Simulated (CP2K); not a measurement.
# SF4 (SMILES FS(F)(F)F) at wB97X/6-311+G(d,p), part 2 of 2

CP2K 2026.2. The steps go on from the part before.

## Step 3: The distorted shape

molecule.xyz

```xyz
5

F     -0.611700    -0.450345     1.220825
S      0.013500    -0.579745    -0.194975
F      1.486200    -0.684345     0.539425
F     -1.490600    -0.299645    -0.810175
F      0.400600     1.124600    -0.563100
```

molecule.inp

```
&GLOBAL
 PROJECT_NAME molecule
 RUN_TYPE ENERGY
 PRINT_LEVEL MEDIUM
&END GLOBAL

&FORCE_EVAL
 METHOD Quickstep
 &DFT
  BASIS_SET_FILE_NAME ./6_311pgss.basis
  POTENTIAL_FILE_NAME POTENTIAL
  CHARGE 0
  MULTIPLICITY 1
  ! Quickstep
  &QS
   METHOD GAPW
   EPS_DEFAULT 1.0E-10
  &END QS
  &MGRID
   CUTOFF 280
   REL_CUTOFF 50
   NGRIDS 4
  &END MGRID
  ! isolated system
  &POISSON
   PERIODIC NONE
   POISSON_SOLVER MULTIPOLE
  &END POISSON
  ! self-consistent field
  &SCF
   SCF_GUESS ATOMIC
   EPS_SCF 1.0E-07
   MAX_SCF 80
   ADDED_MOS 3
   &DIAGONALIZATION
    ALGORITHM STANDARD
   &END DIAGONALIZATION
   &MIXING
    METHOD DIRECT_P_MIXING
    ALPHA 0.4
   &END MIXING
  &END SCF
  ! functional
  &XC
   &XC_FUNCTIONAL
    &HYB_GGA_XC_WB97X
    &END HYB_GGA_XC_WB97X
   &END XC_FUNCTIONAL
   ! exact exchange
   &HF
    FRACTION 1.0
    &SCREENING
     EPS_SCHWARZ 1.0E-10
     SCREEN_ON_INITIAL_P F
    &END SCREENING
    &INTERACTION_POTENTIAL
     POTENTIAL_TYPE MIX_CL
     SCALE_COULOMB 0.157706
     SCALE_LONGRANGE 0.842294
     OMEGA 0.3
    &END INTERACTION_POTENTIAL
    &MEMORY
     MAX_MEMORY 1050
    &END MEMORY
   &END HF
  &END XC
  &PRINT
   &MOMENTS
    PERIODIC F
    REFERENCE COM
    MAX_MOMENT 1
   &END MOMENTS
   &MO ON
    ENERGIES T
    OCCUPATION_NUMBERS T
    NDIGITS 6
    &EACH
     QS_SCF 0
    &END EACH
    ADD_LAST NUMERIC
   &END MO
   &LOWDIN ON
   &END LOWDIN
   &HIRSHFELD OFF
   &END HIRSHFELD
  &END PRINT
 &END DFT
 ! atoms, cell and kinds
 &SUBSYS
  &CELL
   ABC [angstrom] 11.6 10.4 10.6
   PERIODIC NONE
  &END CELL
  &TOPOLOGY
   COORD_FILE_NAME molecule.xyz
   COORD_FILE_FORMAT XYZ
   &CENTER_COORDINATES
   &END CENTER_COORDINATES
  &END TOPOLOGY
  &KIND F
   BASIS_SET 6-311pGss
   POTENTIAL ALL
   LEBEDEV_GRID 194
   RADIAL_GRID 100
  &END KIND
  &KIND S
   BASIS_SET 6-311pGss
   POTENTIAL ALL
   LEBEDEV_GRID 194
   RADIAL_GRID 100
  &END KIND
 &END SUBSYS
&END FORCE_EVAL
```

Launch:

```bash
$ OMP_NUM_THREADS=1 cp2k.psmp molecule.inp > molecule.out
```

Log:

```text
CP2K| version string:                                       CP2K version 2026.2
 CP2K| Input file name                                              molecule.inp

 GLOBAL| Basis set file name                                   ./6_311pgss.basis
 GLOBAL| Potential file name                                           POTENTIAL
 GLOBAL| Coordinate file name                                       molecule.xyz
 GLOBAL| Method name                                                        CP2K
 GLOBAL| Project name                                                   molecule
 GLOBAL| Run type                                                         ENERGY
 GLOBAL| FFT library                                                       FFTW3
 GLOBAL| Diagonalization library                                       ScaLAPACK
 GLOBAL| Global print level                                               MEDIUM
 GLOBAL| Total number of message passing processes                             1
 GLOBAL| Number of threads for this process                                    1
 GLOBAL| CPU model name                                                  UNKNOWN

 CELL| Volume [angstrom^3]:                                          1278.784000
 CELL| Vector a [angstrom]:      11.600     0.000     0.000   |a| =    11.600000
 CELL| Vector b [angstrom]:       0.000    10.400     0.000   |b| =    10.400000
 CELL| Vector c [angstrom]:       0.000     0.000    10.600   |c| =    10.600000
 CELL| Angle (b,c), alpha [degree]:                                    90.000000
 CELL| Angle (a,c), beta  [degree]:                                    90.000000
 CELL| Angle (a,b), gamma [degree]:                                    90.000000
 CELL| Numerically orthorhombic:                                             YES
 CELL| Periodicity                                                          NONE

 GENERATE|  Preliminary Number of Bonds generated:                             0
 GENERATE|  Achieved consistency in connectivity generation.

 PW_GRID| Information for grid number                                          1
 PW_GRID| Cutoff [a.u.]                                                     23.7
 PW_GRID| spherical cutoff:                                                   NO
 PW_GRID|   Bounds   1              0      49                Points:          50
 PW_GRID|   Bounds   2              0      49                Points:          50
 PW_GRID|   Bounds   3              0      49                Points:          50
 PW_GRID| Volume element (a.u.^3)  0.6904E-01     Volume (a.u.^3)      8629.6623
 PW_GRID| Grid span                                                    HALFSPACE

 DFT| Spin restricted Kohn-Sham (RKS) calculation                            RKS
 DFT| Multiplicity                                                             1
 DFT| Number of spin states                                                    1
 DFT| Charge                                                                   0
 DFT| Self-interaction correction (SIC)                                       NO
 DFT| Cutoffs: density                                              1.000000E-10
 DFT|          gradient                                             1.000000E-10
 DFT|          tau                                                  1.000000E-10
 DFT|          cutoff_smoothing_range                               0.000000E+00
 DFT| XC density smoothing                                                  NONE
 DFT| XC derivatives                                                          PW

 FUNCTIONAL| HYB_GGA_XC_WB97X:
 FUNCTIONAL| {scale=1.000, spin-unpolarized}

[... 185 lines left out ...]
  Step     Update method      Time    Convergence         Total energy    Change
[... 1 line left out ...]
  Decoupling Energy:                                               0.0000300668
[... 2 lines left out ...]
  Decoupling Energy:                                               0.0002168387
[... 1 line left out ...]
  Decoupling Energy:                                               0.0002457356
[... 1 line left out ...]
  Decoupling Energy:                                               0.0002390610
[... 1 line left out ...]
  Decoupling Energy:                                               0.0002288867
[... 1 line left out ...]
  Decoupling Energy:                                               0.0002025702
[... 1 line left out ...]
  Decoupling Energy:                                               0.0002088981
[... 1 line left out ...]
  Decoupling Energy:                                               0.0001991682
[... 1 line left out ...]
  Decoupling Energy:                                               0.0001972427
[... 1 line left out ...]
  Decoupling Energy:                                               0.0001974939
[... 1 line left out ...]
  Decoupling Energy:                                               0.0001972761
[... 1 line left out ...]
  Decoupling Energy:                                               0.0001972136
[... 1 line left out ...]
  Decoupling Energy:                                               0.0001971619
[... 1 line left out ...]
  Decoupling Energy:                                               0.0001971620
[... 1 line left out ...]
  Decoupling Energy:                                               0.0001971536
[... 1 line left out ...]
  Decoupling Energy:                                               0.0001971562
[... 1 line left out ...]
  Decoupling Energy:                                               0.0001971551
[... 1 line left out ...]
  Decoupling Energy:                                               0.0001971554
[... 1 line left out ...]
  Decoupling Energy:                                               0.0001971551
[... 1 line left out ...]
  Decoupling Energy:                                               0.0001971553
[... 2 lines left out ...]
  *** SCF run converged in    20 steps ***

  Electronic density on regular grids:        -35.1670292287       16.8329707713
  Core density on regular grids:               52.0000000000        0.0000000000
  Hard and soft densities (Lebedev):          -66.6225525784      -49.7895833875
  Total Rho_soft + Rho1_hard - Rho1_soft      -51.9999984195
  Total charge density (r-space):               0.0000015805
  Total Rho_soft + Rho0_soft (g-space):         0.0000012259

  Overlap energy of the core charge distribution:               0.00000003220933
  Self energy of the core charge distribution:               -590.19705086803276
  Core Hamiltonian energy:                                   -246.91848467147616
  Hartree energy:                                              83.91961726123574
  Exchange-correlation energy:                                -13.70977014913562
  Hartree-Fock Exchange energy:                               -17.34381389130826

  GAPW| Exc from hard and soft atomic rho1:                   -36.37757882597312
  GAPW| local Eh = 1 center integrals:                         23.13372892645587

  Total energy:                                              -797.49335218602505

 MO| EIGENVALUES AND OCCUPATION NUMBERS
 MO|
 MO|  Index      Eigenvalue [a.u.]        Eigenvalue [eV]             Occupation
 MO|      1             -89.167111           -2426.360484               2.000000
 MO|      2             -24.854789            -676.333216               2.000000
 MO|      3             -24.792007            -674.624818               2.000000
[... 25 lines of this table left out ...]
 MO|     29               0.077815               2.117461               0.000000
 MO| Sum:                                                              52.000000
 MO| E(Fermi):           -0.478424 a.u.        -13.018585 eV
 MO| Band gap:            0.421080 a.u.         11.458164 eV

 !-----------------------------------------------------------------------------!
                     Mulliken Population Analysis

 #  Atom  Element  Kind  Atomic population                           Net charge
       1     F        1          9.148295                             -0.148295
       2     S        2         15.198573                              0.801427
       3     F        1          9.190764                             -0.190764
       4     F        1          9.190911                             -0.190911
       5     F        1          9.271457                             -0.271457
 # Total charge                             52.000000                  0.000000

 !-----------------------------------------------------------------------------!

 LOWDIN POPULATION ANALYSIS

 #  Atom  Element  Kind  Atomic population                           Net charge
       1     F        1          9.308960                             -0.308960
       2     S        2         14.410390                              1.589610
       3     F        1          9.446776                             -0.446776
       4     F        1          9.446873                             -0.446873
       5     F        1          9.387001                             -0.387001
 # Total charge                             52.000000                  0.000000

 ELECTRIC/MAGNETIC MOMENTS
  Reference Point [Bohr]             10.90054063      8.98259465      9.64677785
  Charges
    Electronic=    -52.00000000    Core=    52.00000000    Total=     0.00000000
  Dipoles are based on the traditional operator.
  Dipole moment [Debye]
    X= -0.1445883E+00 Y= -0.1796997E+01 Z= -0.1893916E+00  Total=      1.8127249

 ENERGY| Total FORCE_EVAL ( QS ) energy [hartree]           -797.493352186025049

 MEMORY| Estimated peak process memory [MiB]                                 788

 -------------------------------------------------------------------------------
 ----                             MULTIGRID INFO                            ----
 -------------------------------------------------------------------------------
 count for grid        1:         106838          cutoff [a.u.]          140.00
 count for grid        2:           4337          cutoff [a.u.]           46.67
 count for grid        3:           4402          cutoff [a.u.]           15.56
 count for grid        4:           2613          cutoff [a.u.]            5.19
 total gridlevel count  :         118190

 -------------------------------------------------------------------------------
 -                                                                             -
 -                                T I M I N G                                  -
 -                                                                             -
 -------------------------------------------------------------------------------
 SUBROUTINE                       CALLS  ASD         SELF TIME        TOTAL TIME
                                MAXIMUM       AVERAGE  MAXIMUM  AVERAGE  MAXIMUM
 CP2K                                 1  1.0    0.017    0.017   46.511   46.511
 qs_energies                          1  2.0    0.000    0.000   46.174   46.174
 scf_env_do_scf                       1  3.0    0.000    0.000   45.992   45.992
 scf_env_do_scf_inner_loop           20  4.0    0.002    0.002   45.992   45.992
 qs_ks_update_qs_env                 20  5.0    0.000    0.000   43.888   43.888
 rebuild_ks_matrix                   20  6.0    0.000    0.000   43.887   43.887
 qs_ks_build_kohn_sham_matrix        20  7.0    0.003    0.003   43.887   43.887
 hfx_ks_matrix                       20  8.0    0.000    0.000   20.891   20.891
 integrate_four_center               20  9.0    0.004    0.004   20.889   20.889
 integrate_four_center_main          20 10.0    0.002    0.002   19.778   19.778
 integrate_four_center_bin           20 11.0   19.775   19.775   19.775   19.775
 qs_vxc_create                       20  8.0    0.000    0.000   13.012   13.012
 xc_vxc_pw_create                    20  9.0    0.130    0.130   13.012   13.012
 xc_rho_set_and_dset_create          20 10.0    0.091    0.091    9.350    9.350
 fft_wrap_pw1pw2                    365 10.3    0.005    0.005    9.094    9.094
 -------------------------------------------------------------------------------

 -------------------------------------------------------------------------------
```

It took 47 s on 1 thread of Arm Neoverse V1, shared host; peak memory 0.77 GiB.

## Step 4: Results

This closing draws on all 2 parts.

Level: wB97X/6-311+G**.

```
                                                         quantity          value
                                        first shape: total energy  -797.50756 Eh
                                       first shape: dipole moment         0.94 D
                                         first shape: HOMO energy      -12.65 eV
                                         first shape: LUMO energy       -0.11 eV
                                       first shape: HOMO–LUMO gap       12.54 eV
                                    distorted shape: total energy  -797.49335 Eh
                                   distorted shape: dipole moment         1.81 D
                                     distorted shape: HOMO energy      -13.02 eV
                                     distorted shape: LUMO energy       -1.56 eV
                                   distorted shape: HOMO–LUMO gap       11.46 eV
energy change with the S2–F5 bond stretched from 1.553 to 1.786 Å       0.387 eV
```

With the S2–F5 bond stretched from 1.553 to 1.786 Å the energy rises by 0.39 eV (8.9 kcal/mol). The first shape isn't relaxed at this level, so the change isn't measured from a minimum. Experiment gives 0.63 D for the dipole moment (NIST CCCBDB), so the computed value is 0.31 D (49 %) too high.
